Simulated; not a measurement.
## Polymorphs of Ag3Au

Method: DFT PBE, scalar-relativistic, plane waves, PAW.

Temperature and zero-point effects are left out. The comparison covers the computed candidates alone. For metals, differences of a few meV/atom aren't resolved. Spin–orbit coupling is left out. No run is spin-polarised.

| # | started from | space group | atoms | V (Å³/atom) | ΔE (meV/atom) | gap on mesh (eV) |
| --- | --- | --- | --- | --- | --- | --- |
| 1 | database cell | Pm-3m (No. 221) | 4 | 17.8 | 0 | 0.00 |
| 2 | database cell | I4/mmm (No. 139) | 4 | 17.8 | 0 | 0.00 |
| 3 | database cell | P6_3/mmc (No. 194) | 8 | 17.9 | 6 | 0.00 |

The first two are tied within the noise. The first: Space group Pm-3m (No. 221), cubic, a = 4.147 Å. Ag has 4 Au at 2.93 Å and 8 Ag at 2.93 Å; around Au lie 12 Ag at 2.93 Å. Its energy against the elements is -0.04 eV/atom. The zero of energy is the lowest elemental structures computed at the same level; no fitted shifts are applied.

```
Ag Au
1.0
     4.14735    0.00000    0.00000
     0.00000    4.14735    0.00000
     0.00000    0.00000    4.14735
Ag Au
3 1
Cartesian
  2.0737 0.0000 2.0737
  0.0000 2.0737 2.0737
  2.0737 2.0737 0.0000
  0.0000 0.0000 0.0000
```

The second: Space group I4/mmm (No. 139), tetragonal, a = 4.152 Å, c = 8.277 Å. Around Ag on Wyckoff site d (2 atoms of the primitive cell) lie 4 Au at 2.93 Å and 8 Ag at 2.93–2.94 Å; Ag on Wyckoff site b (1 atom of the primitive cell) is coordinated by 8 Ag at 2.93 Å and 4 Au at 2.94 Å; around Au lie 12 Ag at 2.93–2.94 Å.

Time and hardware: 8 of the runs behind this needed 4.6 s to 3.2 min of wall time each (median 17 s), on 1 to 2 threads of various Arm Neoverse and Intel Xeon processors (where recorded). Launch command of the longest: `dft run input.yaml --threads 1 --pin off --max-ram 2560MiB --backend cpu --events-out ev --progress --plain --runs-dir out`. Some hosts were shared with other jobs. The program was a development build.
